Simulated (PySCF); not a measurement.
**SiH4: NMR shifts at several levels of theory**

Aim: compute the NMR shifts of SiH4 (`[SiH4]`) at several levels, and see how far they spread and what each costs.

Programs: PySCF 2.14.0, with density-fitted response routines of our own. Each step states its level of theory. These are calculated values for one molecule in the gas phase, unless marked as measured. Atoms are numbered from 0 throughout.

**Experimental background.**

From C. Corminboeuf, T. Heine, J. Weber, Chem. Phys. Lett. 357 (2002) 1: 29Si shift of Si0 against TMS (phase not stated) -95.6 ppm.

How close the calculation comes is told below.

**1. Starting geometry**

5 atoms, charge 0, multiplicity 1; geometry from: GFN2-xTB.

Bonds of the start (Å): Si0–H1 1.46, Si0–H2 1.46, Si0–H3 1.46, Si0–H4 1.46.

**2. Geometry optimisation at PBE0-D3(BJ)/def2-SVP**

Job settings and geometry (Å):

```
{"job": {"xc": "PBE0", "basis": "def2-SVP", "d3": "d3bj", "grid": 1, "kind": "geom"}, "charge": 0, "multiplicity": 1}
Si     0.003390     0.001300    -0.007080
H     -0.180200     1.203540    -0.815610
H     -0.716450     0.149260     1.255270
H      1.426250    -0.191470     0.263720
H     -0.515750    -1.156920    -0.730670
```

Started as:

```bash
$ OMP_NUM_THREADS=1 python probes_run.py task.json out
```

This one command runs all jobs of the session in turn.

Log:

```text
step   0  E = -291.65284544  max force = 0.011968
step   1  E = -291.65430551  max force = 0.001065
step   2  E = -291.65431799  max force = 0.000071
optimisation converged
```

Run time: 1.1 s. Hardware: 1 thread, shared host.

The steps of the relaxation:

```csv
step,energy from step 0 (eV),largest force component (eV/Å)
0,0.0000,0.6154
1,-0.0397,0.0548
2,-0.0401,0.0037
```

Distances of close pairs at the start and the end, largest changes first:

```csv
bond,before (Å),after (Å),change (Å)
Si0–H1,1.460,1.493,+0.033
Si0–H2,1.461,1.493,+0.032
Si0–H4,1.461,1.493,+0.032
Si0–H3,1.461,1.493,+0.032
```

The end geometry stands in the next job.

| at the end point | value |
| --- | --- |
| point group (found at 0.08 Å tolerance) | Td |
| rotational constants (GHz, main isotopes) | 84.364, 84.355, 84.342 |
| dipole moment (D) | 0.00 |

**3. Shielding tensors: HF/pcSseg-2**

Job settings and geometry (Å):

```
{"job": {"kind": "nmr", "xc": "HF", "basis": "pcSseg-2", "pop": false}, "charge": 0, "multiplicity": 1}
Si     0.003515     0.001128    -0.006924
H     -0.184248     1.229932    -0.833925
H     -0.731725     0.153169     1.283613
H      1.457614    -0.196121     0.268836
H     -0.527916    -1.182398    -0.745970
```

With the program's defaults for keys left out, this is: GIAO HF/pcSseg-2 NMR shielding, non-relativistic, gas phase.

Log:

```text
final grid: 33416 points
cycle   1  E = -291.2436277386  dE = -4.170e-01  |g| = 1.837e-01  |ddm| = 1.371e+00
cycle   2  E = -291.2600112764  dE = -1.638e-02  |g| = 5.245e-02  |ddm| = 1.876e-01
cycle   3  E = -291.2615396092  dE = -1.528e-03  |g| = 1.715e-02  |ddm| = 8.439e-02
cycle   4  E = -291.2616586675  dE = -1.191e-04  |g| = 2.332e-03  |ddm| = 2.217e-02
cycle   5  E = -291.2616629449  dE = -4.277e-06  |g| = 4.993e-04  |ddm| = 5.188e-03
cycle   6  E = -291.2616631725  dE = -2.276e-07  |g| = 5.621e-05  |ddm| = 1.588e-03
cycle   7  E = -291.2616631748  dE = -2.345e-09  |g| = 3.763e-06  |ddm| = 2.003e-04
cycle   8  E = -291.2616631748  dE = -8.413e-12  |g| = 2.581e-07  |ddm| = 1.416e-05
converged SCF energy = -291.2616631748

GIAO shielding tensors (ppm)
atom      isotropic    diamagn.    paramagn.     s11        s22        s33       span
  0 Si     474.688     874.462    -399.773    474.645    474.693    474.727      0.082
  1 H       28.152      28.762      -0.609     25.887     25.887     32.683      6.797
  2 H       28.152      28.766      -0.613     25.887     25.887     32.683      6.796
  3 H       28.151      28.761      -0.610     25.886     25.886     32.682      6.796
  4 H       28.152      28.762      -0.610     25.886     25.886     32.682      6.796
```

Run time: 0.6 s. Hardware: 1 thread, shared host.

Shifts follow as δ = σ(reference) − σ, with reference shieldings (ppm) from runs at the same level and on the same kind of geometry: 1H TMS 31.68, 29Si TMS 383.0. The references are single molecules in the gas phase. Atoms listed in one row are averaged.

```csv
atoms,environment,σ (ppm),δ (ppm),measured
"H1, H2, H3, H4",hydrogen on a silicon,28.15,3.53,–
Si0,silicon bonded to 4 H,474.7,-91.7,-95.6
```

Measured values: C. Corminboeuf, T. Heine, J. Weber, Chem. Phys. Lett. 357 (2002) 1, against TMS.

**4. NMR shieldings: LDA/pcSseg-2**

Job settings and geometry (Å):

```
{"job": {"kind": "nmr", "xc": "LDA", "basis": "pcSseg-2", "pop": false}, "charge": 0, "multiplicity": 1}
Si     0.003515     0.001128    -0.006924
H     -0.184248     1.229932    -0.833925
H     -0.731725     0.153169     1.283613
H      1.457614    -0.196121     0.268836
H     -0.527916    -1.182398    -0.745970
```

With the program's defaults for keys left out, this is: GIAO LDA/pcSseg-2 NMR shielding, non-relativistic, gas phase.

Log:

```text
coarse grid: 4104 points
cycle   1  E = -290.6799057604  dE = -2.530e-01  |g| = 1.449e-01  |ddm| = 1.414e+00
cycle   2  E = -290.6833395331  dE = -3.434e-03  |g| = 6.369e-02  |ddm| = 1.546e-01
cycle   3  E = -290.6841944983  dE = -8.550e-04  |g| = 1.488e-02  |ddm| = 6.352e-02
cycle   4  E = -290.6842541850  dE = -5.969e-05  |g| = 2.688e-03  |ddm| = 1.749e-02
cycle   5  E = -290.6842559858  dE = -1.801e-06  |g| = 1.706e-04  |ddm| = 2.450e-03
final grid: 33416 points
cycle   6  E = -290.6844836906  dE = -5.552e-06  |g| = 7.177e-04  |ddm| = 9.498e-03
cycle   7  E = -290.6844837296  dE = -3.900e-08  |g| = 2.748e-04  |ddm| = 5.674e-04
cycle   8  E = -290.6844837379  dE = -8.341e-09  |g| = 3.071e-05  |ddm| = 1.742e-04
cycle   9  E = -290.6844837382  dE = -3.155e-10  |g| = 1.592e-05  |ddm| = 4.946e-05
converged SCF energy = -290.6844837382

GIAO shielding tensors (ppm)
atom      isotropic    diamagn.    paramagn.     s11        s22        s33       span
  0 Si     426.697     880.276    -453.580    426.643    426.704    426.744      0.101
  1 H       27.109      27.903      -0.795     24.838     24.838     31.651      6.813
  2 H       27.109      27.906      -0.797     24.838     24.838     31.650      6.813
  3 H       27.108      27.902      -0.795     24.837     24.837     31.650      6.813
  4 H       27.108      27.903      -0.795     24.837     24.837     31.650      6.813
```

Run time: 1.5 s. Hardware: 1 thread, shared host.

This run: δ Si0 -123.6, H1 3.66 ppm (means over like atoms).

**5. Shielding tensors: PBE/pcSseg-2**

Job settings and geometry (Å):

```
{"job": {"kind": "nmr", "xc": "PBE", "basis": "pcSseg-2", "pop": false}, "charge": 0, "multiplicity": 1}
Si     0.003515     0.001128    -0.006924
H     -0.184248     1.229932    -0.833925
H     -0.731725     0.153169     1.283613
H      1.457614    -0.196121     0.268836
H     -0.527916    -1.182398    -0.745970
```

Method: GIAO PBE/pcSseg-2 NMR shielding, non-relativistic, gas phase.

Log:

```text
coarse grid: 4104 points
cycle   1  E = -291.7202935934  dE = -2.539e-01  |g| = 1.330e-01  |ddm| = 1.439e+00
cycle   2  E = -291.7240065094  dE = -3.713e-03  |g| = 5.592e-02  |ddm| = 1.413e-01
cycle   3  E = -291.7245483795  dE = -5.419e-04  |g| = 2.714e-03  |ddm| = 4.020e-02
cycle   4  E = -291.7245500134  dE = -1.634e-06  |g| = 1.311e-03  |ddm| = 4.564e-03
final grid: 33416 points
cycle   5  E = -291.7298830778  dE = -1.496e-05  |g| = 1.104e-03  |ddm| = 1.195e-02
cycle   6  E = -291.7298831495  dE = -7.178e-08  |g| = 5.958e-04  |ddm| = 1.587e-03
cycle   7  E = -291.7298832707  dE = -1.212e-07  |g| = 2.868e-04  |ddm| = 9.743e-04
cycle   8  E = -291.7298832885  dE = -1.781e-08  |g| = 1.824e-05  |ddm| = 2.383e-04
cycle   9  E = -291.7298832886  dE = -6.122e-11  |g| = 9.804e-07  |ddm| = 1.401e-05
converged SCF energy = -291.7298832886

GIAO shielding tensors (ppm)
atom      isotropic    diamagn.    paramagn.     s11        s22        s33       span
  0 Si     436.691     879.393    -442.702    436.641    436.697    436.736      0.095
  1 H       27.592      28.482      -0.891     25.402     25.402     31.972      6.570
  2 H       27.592      28.486      -0.894     25.402     25.402     31.971      6.569
  3 H       27.591      28.482      -0.891     25.401     25.402     31.971      6.570
  4 H       27.591      28.482      -0.891     25.401     25.402     31.971      6.569
```

It took 1.9 s on 1 thread, shared host.

In short: δ Si0 -113.3, H1 3.59 ppm (means over like atoms).

**6. Nuclear shieldings: BLYP/pcSseg-2**

Job settings and geometry (Å):

```
{"job": {"kind": "nmr", "xc": "BLYP", "basis": "pcSseg-2", "pop": false}, "charge": 0, "multiplicity": 1}
Si     0.003515     0.001128    -0.006924
H     -0.184248     1.229932    -0.833925
H     -0.731725     0.153169     1.283613
H      1.457614    -0.196121     0.268836
H     -0.527916    -1.182398    -0.745970
```

Method: GIAO BLYP/pcSseg-2 NMR shielding, non-relativistic, gas phase.

Log:

```text
coarse grid: 4104 points
cycle   1  E = -291.8743448298  dE = -2.572e-01  |g| = 1.450e-01  |ddm| = 1.444e+00
cycle   2  E = -291.8787735349  dE = -4.429e-03  |g| = 6.614e-02  |ddm| = 1.605e-01
cycle   3  E = -291.8795416546  dE = -7.681e-04  |g| = 5.340e-03  |ddm| = 4.741e-02
cycle   4  E = -291.8795439544  dE = -2.300e-06  |g| = 1.787e-03  |ddm| = 5.012e-03
final grid: 33416 points
cycle   5  E = -291.8843094298  dE = -6.281e-06  |g| = 3.166e-03  |ddm| = 7.396e-03
cycle   6  E = -291.8843093725  dE =  5.730e-08  |g| = 3.151e-03  |ddm| = 5.617e-03
cycle   7  E = -291.8843114891  dE = -2.117e-06  |g| = 4.089e-05  |ddm| = 2.803e-03
cycle   8  E = -291.8843114895  dE = -4.243e-10  |g| = 6.392e-06  |ddm| = 4.933e-05
converged SCF energy = -291.8843114895

GIAO shielding tensors (ppm)
atom      isotropic    diamagn.    paramagn.     s11        s22        s33       span
  0 Si     424.972     878.685    -453.713    424.921    424.978    425.017      0.096
  1 H       27.823      28.637      -0.814     25.695     25.696     32.079      6.383
  2 H       27.823      28.640      -0.817     25.695     25.696     32.078      6.383
  3 H       27.822      28.637      -0.814     25.695     25.695     32.077      6.383
  4 H       27.822      28.637      -0.815     25.695     25.695     32.077      6.383
```

Run time: 1.8 s. Hardware: 1 thread, shared host.

In short: δ Si0 -115.3, H1 3.55 ppm (means over like atoms).

**7. NMR shieldings: BP86/pcSseg-2**

Job settings and geometry (Å):

```
{"job": {"kind": "nmr", "xc": "BP86", "basis": "pcSseg-2", "pop": false}, "charge": 0, "multiplicity": 1}
Si     0.003515     0.001128    -0.006924
H     -0.184248     1.229932    -0.833925
H     -0.731725     0.153169     1.283613
H      1.457614    -0.196121     0.268836
H     -0.527916    -1.182398    -0.745970
```

Level: GIAO BP86/pcSseg-2 NMR shielding, non-relativistic, gas phase.

Log:

```text
coarse grid: 4104 points
cycle   1  E = -291.9154815251  dE = -2.550e-01  |g| = 1.332e-01  |ddm| = 1.433e+00
cycle   2  E = -291.9191954960  dE = -3.714e-03  |g| = 5.594e-02  |ddm| = 1.380e-01
cycle   3  E = -291.9196702901  dE = -4.748e-04  |g| = 3.409e-03  |ddm| = 3.490e-02
cycle   4  E = -291.9196715931  dE = -1.303e-06  |g| = 6.452e-04  |ddm| = 3.047e-03
final grid: 33416 points
cycle   5  E = -291.9252800929  dE = -1.104e-05  |g| = 1.655e-03  |ddm| = 9.165e-03
cycle   6  E = -291.9252801866  dE = -9.371e-08  |g| = 6.752e-04  |ddm| = 6.655e-04
cycle   7  E = -291.9252802065  dE = -1.993e-08  |g| = 7.948e-05  |ddm| = 1.807e-04
cycle   8  E = -291.9252802071  dE = -6.379e-10  |g| = 2.570e-05  |ddm| = 8.570e-05
converged SCF energy = -291.9252802071

GIAO shielding tensors (ppm)
atom      isotropic    diamagn.    paramagn.     s11        s22        s33       span
  0 Si     433.460     879.436    -445.976    433.409    433.466    433.504      0.095
  1 H       27.636      28.520      -0.884     25.460     25.460     31.988      6.528
  2 H       27.636      28.523      -0.887     25.460     25.460     31.988      6.528
  3 H       27.635      28.519      -0.884     25.459     25.459     31.987      6.528
  4 H       27.635      28.519      -0.884     25.459     25.459     31.987      6.528
```

Wall time 1.8 s (1 thread, shared host).

This run: δ Si0 -111.4, H1 3.60 ppm (means over like atoms).

**8. Shielding tensors: OPBE/pcSseg-2**

Job settings and geometry (Å):

```
{"job": {"kind": "nmr", "xc": "OPBE", "basis": "pcSseg-2", "pop": false}, "charge": 0, "multiplicity": 1}
Si     0.003515     0.001128    -0.006924
H     -0.184248     1.229932    -0.833925
H     -0.731725     0.153169     1.283613
H      1.457614    -0.196121     0.268836
H     -0.527916    -1.182398    -0.745970
```

Level: GIAO OPBE/pcSseg-2 NMR shielding, non-relativistic, gas phase.

Log:

```text
coarse grid: 4104 points
cycle   1  E = -291.8427453277  dE = -2.595e-01  |g| = 1.058e-01  |ddm| = 1.467e+00
cycle   2  E = -291.8461399862  dE = -3.395e-03  |g| = 3.335e-02  |ddm| = 1.633e-01
cycle   3  E = -291.8465954076  dE = -4.554e-04  |g| = 9.247e-03  |ddm| = 5.448e-02
cycle   4  E = -291.8466238150  dE = -2.841e-05  |g| = 3.252e-03  |ddm| = 1.332e-02
cycle   5  E = -291.8466256144  dE = -1.799e-06  |g| = 2.535e-04  |ddm| = 2.416e-03
final grid: 33416 points
cycle   6  E = -291.8512922197  dE = -6.813e-05  |g| = 6.249e-03  |ddm| = 2.268e-02
cycle   7  E = -291.8512935551  dE = -1.335e-06  |g| = 2.267e-03  |ddm| = 2.068e-03
cycle   8  E = -291.8512938582  dE = -3.031e-07  |g| = 1.441e-04  |ddm| = 8.787e-04
cycle   9  E = -291.8512938640  dE = -5.779e-09  |g| = 9.883e-05  |ddm| = 2.633e-04
cycle  10  E = -291.8512938665  dE = -2.536e-09  |g| = 1.841e-06  |ddm| = 9.444e-05
cycle  11  E = -291.8512938665  dE = -4.093e-12  |g| = 2.448e-07  |ddm| = 1.437e-06
converged SCF energy = -291.8512938665

GIAO shielding tensors (ppm)
atom      isotropic    diamagn.    paramagn.     s11        s22        s33       span
  0 Si     457.974     879.792    -421.818    457.926    457.979    458.017      0.090
  1 H       27.642      28.696      -1.053     25.452     25.452     32.023      6.572
  2 H       27.642      28.700      -1.058     25.452     25.452     32.023      6.572
  3 H       27.642      28.695      -1.054     25.451     25.451     32.022      6.572
  4 H       27.642      28.695      -1.054     25.451     25.451     32.022      6.572
```

Wall time 2.1 s (1 thread, shared host).

Key values: δ Si0 -102.4, H1 3.56 ppm (means over like atoms).

(Part 1 of 2 ends here.)
